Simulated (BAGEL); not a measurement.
# HF/STO-3G (density fitting with qzvpp-jkfit) run of C2H4OS (SMILES CSC=O)

What is the vertical ionisation energy of C2H4OS at HF/STO-3G (density fitting with qzvpp-jkfit)? 

The results are computed with BAGEL 1.2.2.

**What is known from experiment.**

The rotational constants are A = 11010.242 ± 0.032 MHz, B = 5128.785 ± 0.088 MHz and C = 3573.3379 ± 0.0028 MHz [1]. They come from millimetre- and submillimetre-wave spectra of synthesised gas at room temperature and about 10 Pa, fitted together with earlier microwave lines [1]. The global fit covers the torsional ground state and the first two excited torsional states, and its constants were transformed to the principal axis system [1]. An earlier microwave study gave a larger A and smaller B and C, by some 10 to 30 MHz [1]. These differences far exceed the fit uncertainties, so the quoted errors should not be taken as the accuracy to which a calculated equilibrium structure can be tested.

The same global fit gives the threefold term of the methyl torsional potential as V₃ = 127.4846 ± 0.0015 cm⁻¹ [1]. It is an effective value, fitted together with sizeable V₆ (24.34 cm⁻¹) and V₉ (6.57 cm⁻¹) terms, so it should not be equated with the full barrier height [1].

The dipole components along the principal axes are μₐ = 1.52 D and μ_b = 0.43 D, quoted from earlier Stark-effect measurements [1]. In that earlier work the lines were assigned to the cis form with the help of ab initio calculations [1].

Two bending fundamentals are quoted from earlier low-resolution infrared work: the CSC bend ν₁₂ at 245 cm⁻¹ and the OCS bend ν₁₁ at 320 cm⁻¹ [1]. As observed fundamentals, they include anharmonicity.

Sources

[1] "Rotational spectroscopic study of S-methyl thioformate: A global laboratory analysis of ground and excited torsional states up to 660 GHz" (2020, doi:10.1051/0004-6361/202038200)

The runs below aren't set against these values.

**1. Starting point**

The species is C2H4OS (8 atoms), meant as a singlet with charge 0. SMILES: `CSC=O`. The coordinates come from a PBE0-D4/def2-TZVP relaxation. This is one conformer, not always the lowest.

Bond lengths: C1–S2 1.795 Å, S2–C3 1.751 Å, C3–O4 1.199 Å, C1–H5 1.089 Å, C1–H6 1.089 Å, C1–H7 1.089 Å, C3–H8 1.106 Å. Angles: C1–S2–C3 99.5°, S2–C3–O4 125.6°, S2–C1–H5 110.1°, S2–C1–H6 106.9°, S2–C1–H7 110.1°, S2–C3–H8 111.0°, O4–C3–H8 123.4°, H5–C1–H6 110.1°, H5–C1–H7 109.5°, H6–C1–H7 110.1°.

**2. A single-point energy at HF/STO-3G (density fitting with qzvpp-jkfit)**

File input.json:

```json
{ "bagel" : [

{
  "title" : "molecule",
  "basis" : "sto-3g",
  "df_basis" : "qzvpp-jkfit",
  "angstrom" : "true",
  "geometry" : [
    { "atom" : "C", "xyz" : [      -0.497300,       1.057300,      -0.170400 ] },
    { "atom" : "S", "xyz" : [       0.479900,       0.191500,       1.061400 ] },
    { "atom" : "C", "xyz" : [       0.676200,      -1.345900,       0.247000 ] },
    { "atom" : "O", "xyz" : [       0.234900,      -1.626200,      -0.832400 ] },
    { "atom" : "H", "xyz" : [       0.055000,       1.125100,      -1.106300 ] },
    { "atom" : "H", "xyz" : [      -0.690600,       2.054400,       0.222800 ] },
    { "atom" : "H", "xyz" : [      -1.436700,       0.533500,      -0.339100 ] },
    { "atom" : "H", "xyz" : [       1.270900,      -2.046900,       0.861300 ] }
  ]
},

{
  "title" : "hf"
},

{
  "title" : "print",
  "file" : "orbitals.molden",
  "orbitals" : "true"
}

]}
```

Run with:

```
BAGEL_NUM_THREADS=1 BAGEL input.json > input.out
```

The log of the run:

```text
* using 1 threads per process

  ===============================================================
  ===============================================================

  *** Geometry ***

  { "atom" : "C", "xyz" : [     -0.939761,      1.998007,     -0.322009 ] },
  { "atom" : "S", "xyz" : [      0.906880,      0.361883,      2.005755 ] },
  { "atom" : "C", "xyz" : [      1.277833,     -2.543382,      0.466762 ] },
  { "atom" : "O", "xyz" : [      0.443897,     -3.073073,     -1.573008 ] },
  { "atom" : "H", "xyz" : [      0.103935,      2.126131,     -2.090604 ] },
  { "atom" : "H", "xyz" : [     -1.305045,      3.882253,      0.421031 ] },
  { "atom" : "H", "xyz" : [     -2.714970,      1.008169,     -0.640806 ] },
  { "atom" : "H", "xyz" : [      2.401653,     -3.868080,      1.627621 ] },

  Number of auxiliary basis functions:      427

  Since a DF basis is specified, we compute 2- and 3-index integrals:
    o Being stored without compression. Storage requirement is 0.003 GB

  Number of basis functions:       28
  Number of electrons      :       40

    * METHOD: MOLECULE                             0.13

  *** RHF ***

  === Nuclear Repulsion ===
   157.3496636510

      * DIIS with orbital gradients will be used.

  === RHF iteration (sto-3g) ===
      0       -543.98517250          0.02485803           0.01
      1       -544.07804081          0.01719618           0.01
      2       -544.13118742          0.00198717           0.01
      3       -544.13332878          0.00085989           0.01
      4       -544.13389532          0.00027670           0.01
      5       -544.13395493          0.00005220           0.01
      6       -544.13395638          0.00001240           0.01
      7       -544.13395646          0.00000358           0.01
      8       -544.13395647          0.00000071           0.01
      9       -544.13395647          0.00000029           0.01
     10       -544.13395647          0.00000014           0.01
     11       -544.13395647          0.00000004           0.01
     12       -544.13395647          0.00000002           0.01
     13       -544.13395647          0.00000001           0.01
    * SCF iteration converged.

    * Permanent dipole moment:
           (   -0.044897,    -0.269442,    -0.297339) a.u.

    * METHOD: HF                                   0.26

    * METHOD: PRINT                                0.00

  ===============================================================
```

Run time: 0.52 s. Hardware: 1 thread of Arm Neoverse V1, shared host; peak memory 0.081 GiB.

**3. The doublet cation, same level**

File input.json:

```json
{ "bagel": [

{
  "title": "molecule",
  "basis": "sto-3g",
  "df_basis": "qzvpp-jkfit",
  "angstrom": true,
  "geometry": [
    { "atom": "C", "xyz": [   -0.497300,    1.057300,   -0.170400 ] },
    { "atom": "S", "xyz": [    0.479900,    0.191500,    1.061400 ] },
    { "atom": "C", "xyz": [    0.676200,   -1.345900,    0.247000 ] },
    { "atom": "O", "xyz": [    0.234900,   -1.626200,   -0.832400 ] },
    { "atom": "H", "xyz": [    0.055000,    1.125100,   -1.106300 ] },
    { "atom": "H", "xyz": [   -0.690600,    2.054400,    0.222800 ] },
    { "atom": "H", "xyz": [   -1.436700,    0.533500,   -0.339100 ] },
    { "atom": "H", "xyz": [    1.270900,   -2.046900,    0.861300 ] }
  ]
},
{
  "title": "uhf",
  "charge": 1,
  "nopen": 1
},
{
  "title": "print",
  "file": "orbitals.molden",
  "orbitals": true
}

]}
```

Run with:

```
BAGEL_NUM_THREADS=1 BAGEL input.json > input.out
```

The log of the run:

```text
* using 1 threads per process

  ===============================================================
  ===============================================================

  *** Geometry ***

  { "atom" : "C", "xyz" : [     -0.939761,      1.998007,     -0.322009 ] },
  { "atom" : "S", "xyz" : [      0.906880,      0.361883,      2.005755 ] },
  { "atom" : "C", "xyz" : [      1.277833,     -2.543382,      0.466762 ] },
  { "atom" : "O", "xyz" : [      0.443897,     -3.073073,     -1.573008 ] },
  { "atom" : "H", "xyz" : [      0.103935,      2.126131,     -2.090604 ] },
  { "atom" : "H", "xyz" : [     -1.305045,      3.882253,      0.421031 ] },
  { "atom" : "H", "xyz" : [     -2.714970,      1.008169,     -0.640806 ] },
  { "atom" : "H", "xyz" : [      2.401653,     -3.868080,      1.627621 ] },

  Number of auxiliary basis functions:      427

  Since a DF basis is specified, we compute 2- and 3-index integrals:
    o Being stored without compression. Storage requirement is 0.003 GB

  Number of basis functions:       28
  Number of electrons      :       40

    * METHOD: MOLECULE                             0.13

  *** Open-shell HF ***

  === Nuclear Repulsion ===
   157.3496636510

      * DIIS with orbital gradients will be used.

  === UHF iteration (sto-3g) ===
      0       -543.70229376          0.05574993           0.03
      1       -543.80065250          0.04690004           0.03
      2       -543.85817895          0.03150945           0.03
      3       -543.90484429          0.00266310           0.03
      4       -543.90779263          0.00112081           0.03
      5       -543.90973086          0.00068116           0.03
      6       -543.91216738          0.00056762           0.03
      7       -543.91496224          0.00048736           0.03
      8       -543.91911627          0.00016286           0.03
      9       -543.91900211          0.00011541           0.03
     10       -543.91912421          0.00001738           0.03
     11       -543.91912625          0.00000864           0.03
     12       -543.91912750          0.00000189           0.03
     13       -543.91912763          0.00000081           0.03
     14       -543.91912767          0.00000031           0.03
     15       -543.91912767          0.00000017           0.03
     16       -543.91912767          0.00000013           0.03
     17       -543.91912767          0.00000010           0.03
     18       -543.91912767          0.00000008           0.03
     19       -543.91912767          0.00000006           0.03
     20       -543.91912767          0.00000004           0.03
     21       -543.91912767          0.00000002           0.03
     22       -543.91912767          0.00000001           0.03
     23       -543.91912767          0.00000001           0.03
    * SCF iteration converged.

    * S^2 (UHF) is 1.0507

    * Permanent dipole moment:
           (   -0.086541,    -0.580099,    -0.620879) a.u.

    * METHOD: UHF                                  0.74

    * METHOD: PRINT                                0.00

  ===============================================================
```

Run time: 1 s. Hardware: 1 thread of Arm Neoverse V1, shared host; peak memory 0.081 GiB.

**4. Summary of results**

Level: HF/STO-3G (density fitting with qzvpp-jkfit).

| quantity | value |
| --- | --- |
| singlet C2H4OS: total energy | -544.13396 Eh |
| singlet C2H4OS: dipole moment | 1.03 D |
| singlet C2H4OS: HOMO energy | -7.31 eV |
| singlet C2H4OS: LUMO energy | 8.17 eV |
| singlet C2H4OS: HOMO–LUMO gap | 15.48 eV |
| doublet cation: total energy | -543.91913 Eh |
| doublet cation: ⟨S²⟩ | 1.051 |
| vertical ionisation energy (to the doublet cation) | 5.846 eV |

The vertical ionisation energy comes to 5.85 eV (135 kcal/mol). The negative HOMO energy of the first species, 7.31 eV, lies 1.46 eV above that difference. In a minimal basis such a difference can be off by several eV, whatever the method. ⟨S²⟩ (doublet cation) is 1.05 where a pure doublet has 0.75: the reference is spin-contaminated.
